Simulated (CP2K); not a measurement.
**NCO (nco radical): PM3**

Aim: the vertical doublet–quartet gap of NCO (nco radical) at PM3, from 2 runs. 

The calculation is run with CP2K 2026.2.

18 further runs of the same task are left out: 14 that didn't finish, 4 set aside as unsound or not needed.

**The experiment to reproduce.**

From NIST CCCBDB, for the gas: dipole moment 0.64 D.

The runs below are set against these values where they give the same quantity.

### Step 1. Starting point

NCO has 3 atoms, charge 0, and is taken as a doublet. SMILES: `[N]=C=O`. Geometry: relaxed at PBE0-D4/def2-TZVP.

Bond lengths: N1–C2 1.222 Å, C2–O3 1.171 Å. Angles: N1–C2–O3 180.0°.

### Step 2. A single-point energy at PM3

Contents of calc.inp:

```
&GLOBAL
    PROJECT calc
    RUN_TYPE ENERGY
    PRINT_LEVEL MEDIUM
&END GLOBAL

&FORCE_EVAL
    METHOD QS
    &DFT
        CHARGE 0
        MULTIPLICITY 2
        UKS T
        &QS
            METHOD PM3
            EPS_DEFAULT 1.0E-10
            &SE
                &COULOMB
                    CUTOFF [angstrom] 50
                    RC_RANGE [angstrom] 0
                &END COULOMB
                &EXCHANGE
                    CUTOFF [angstrom] 50
                    RC_RANGE [angstrom] 0
                &END EXCHANGE
            &END SE
        &END QS
        &POISSON
            PERIODIC NONE
            POISSON_SOLVER ANALYTIC
        &END POISSON
        &SCF
            SCF_GUESS ATOMIC
            EPS_SCF 1.0E-06
            MAX_SCF 50
            &OT ON
                MINIMIZER DIIS
                PRECONDITIONER FULL_ALL
            &END OT
            &OUTER_SCF
                EPS_SCF 1.0E-06
                MAX_SCF 5
            &END OUTER_SCF
        &END SCF
        &PRINT
            &MOMENTS
                PERIODIC F
                REFERENCE COM
                MAX_MOMENT 1
            &END MOMENTS
            &MO_CUBES
                NLUMO 1
                NHOMO -1
                WRITE_CUBE F
            &END MO_CUBES
            &HIRSHFELD OFF
            &END HIRSHFELD
        &END PRINT
    &END DFT
    &SUBSYS
        &CELL
            ABC [angstrom] 17.9 16.8 17.2
            PERIODIC NONE
        &END CELL
        &COORD
            N      0.968200     0.423100     0.579200
            C     -0.013800    -0.006000    -0.008300
            O     -0.954400    -0.417100    -0.571000
        &END COORD
        &TOPOLOGY
            &CENTER_COORDINATES
            &END CENTER_COORDINATES
        &END TOPOLOGY
    &END SUBSYS
&END FORCE_EVAL
```

Command:

```bash
$ OMP_NUM_THREADS=1 cp2k.psmp -i calc.inp > calc.out 2>&1
```

The log of the run:

```text
CP2K| version string:                                       CP2K version 2026.2
[...]
 GLOBAL| Method name                                                        CP2K
[...]
 GLOBAL| Run type                                                         ENERGY
[...]
                             - Atoms:                                          3
[...]
                             - Spherical basis functions:                     12
[...]
 Number of electrons:                                                          8
[...]
     1 OT DIIS     0.15E+00    0.0     0.23863674       -18.2602966110 -1.83E+01
[...]
     3 OT DIIS     0.15E+00    0.0     0.00000043       -21.0125665474 -1.54E-10
  *** SCF run converged in     3 steps ***
  Core-core repulsion energy [eV]:                            572.99477292882477
  Core Hamiltonian energy [eV]:                              -919.71237818317343
  Two-electron integral energy [eV]:                         -450.12681775708990
  Electronic energy [eV]:                                   -1144.77578706171857
  Total energy [eV]:                                         -571.78101413289369
  Atomic reference energy [eV]:                               573.07925605691764
  Heat of formation [kcal/mol]:                                29.93817235832570
[...]
 SE_DIPOLE| Moment [Debye]          0.98905271       0.43211423       0.59174906
 SE_DIPOLE| Derivative [a.u.]       0.00000000       0.00000000       0.00000000
 *** WARNING in qs_scf_post_se.F:140 :: Printing of MO cube files not ***
 *** implemented for Semi-Empirical method.                           ***
 ENERGY| Total FORCE_EVAL ( QS ) energy [hartree]            -21.012566547405825
[...]
```

Run time: 0.84 s. Hardware: 1 thread of Arm Neoverse V2, shared host.

### Step 3. The quartet at the same level

Contents of gas.inp:

```
&GLOBAL
   PROJECT_NAME gas
   RUN_TYPE ENERGY
   PRINT_LEVEL MEDIUM
&END GLOBAL

&FORCE_EVAL
   METHOD QS
   &DFT
      MULTIPLICITY 4
      SPIN_POLARIZED T
      # Quickstep
      &QS
         METHOD PM3
         EPS_DEFAULT 1.0E-10
         &SE
            &COULOMB
               CUTOFF [angstrom] 50
               RC_RANGE [angstrom] 0
            &END COULOMB
            &EXCHANGE
               CUTOFF [angstrom] 50
               RC_RANGE [angstrom] 0
            &END EXCHANGE
         &END SE
      &END QS
      &POISSON
         PERIODIC NONE
         POISSON_SOLVER ANALYTIC
      &END POISSON
      &SCF
         SCF_GUESS ATOMIC
         EPS_SCF 1.0E-06
         MAX_SCF 50
         &OT
            MINIMIZER DIIS
            PRECONDITIONER FULL_ALL
         &END OT
         &OUTER_SCF
            EPS_SCF 1.0E-06
            MAX_SCF 5
         &END OUTER_SCF
      &END SCF
      # extra output
      &PRINT
         &MOMENTS
            PERIODIC F
            REFERENCE COM
            MAX_MOMENT 1
         &END MOMENTS
         &MO_CUBES
            NLUMO 1
            NHOMO -1
            WRITE_CUBE F
         &END MO_CUBES
         &HIRSHFELD OFF
         &END HIRSHFELD
      &END PRINT
   &END DFT
   # atoms, cell and kinds
   &SUBSYS
      &CELL
         ABC 17.9 16.8 17.2
         PERIODIC NONE
      &END CELL
      &COORD
         N      0.968200     0.423100     0.579200
         C     -0.013800    -0.006000    -0.008300
         O     -0.954400    -0.417100    -0.571000
      &END COORD
      &TOPOLOGY
         &CENTER_COORDINATES
         &END CENTER_COORDINATES
      &END TOPOLOGY
   &END SUBSYS
&END FORCE_EVAL
```

Command:

```bash
$ OMP_NUM_THREADS=1 cp2k.psmp -i gas.inp > gas.out 2>&1
```

The log of the run:

```text
CP2K| version string:                                       CP2K version 2026.2
[...]
 GLOBAL| Method name                                                        CP2K
[...]
 GLOBAL| Run type                                                         ENERGY
[...]
                             - Atoms:                                          3
[...]
                             - Spherical basis functions:                     12
[...]
 Number of electrons:                                                          9
[...]
     1 OT DIIS     0.15E+00    0.0     0.23402187       -18.5340882670 -1.85E+01
[...]
     6 OT DIIS     0.15E+00    0.0     0.00000063       -20.8836730594 -7.82E-10
  *** SCF run converged in     6 steps ***
  Core-core repulsion energy [eV]:                            572.99477292882477
  Core Hamiltonian energy [eV]:                              -906.03698381225911
  Two-electron integral energy [eV]:                         -470.46286613999285
  Electronic energy [eV]:                                   -1141.26841688225545
  Total energy [eV]:                                         -568.27364395343079
  Atomic reference energy [eV]:                               573.07925605691764
  Heat of formation [kcal/mol]:                               110.82005655426457
[...]
 SE_DIPOLE| Moment [Debye]          0.32334754       0.14173842       0.19278422
 SE_DIPOLE| Derivative [a.u.]       0.00000000       0.00000000       0.00000000
 *** WARNING in qs_scf_post_se.F:140 :: Printing of MO cube files not ***
 *** implemented for Semi-Empirical method.                           ***
 ENERGY| Total FORCE_EVAL ( QS ) energy [hartree]            -20.883673059373319
[...]
```

Wall time 0.85 s (1 thread of Arm Neoverse V2, shared host).

### Step 4. Summary of results

Level: PM3.

| quantity | value |
| --- | --- |
| doublet: total energy | -21.01257 Eh |
| doublet: dipole moment | 1.23 D |
| doublet: heat of formation | 29.9 kcal/mol |
| quartet: total energy | -20.88367 Eh |
| quartet: dipole moment | 0.40 D |
| quartet: heat of formation | 110.8 kcal/mol |
| vertical energy of the quartet above the doublet | 3.507 eV |

In words: At this shape the quartet lies 3.51 eV (338 kJ/mol) above the doublet. Experiment gives 0.64 D for the dipole moment (NIST CCCBDB), so the computed value is 0.59 D (92 %) too high.
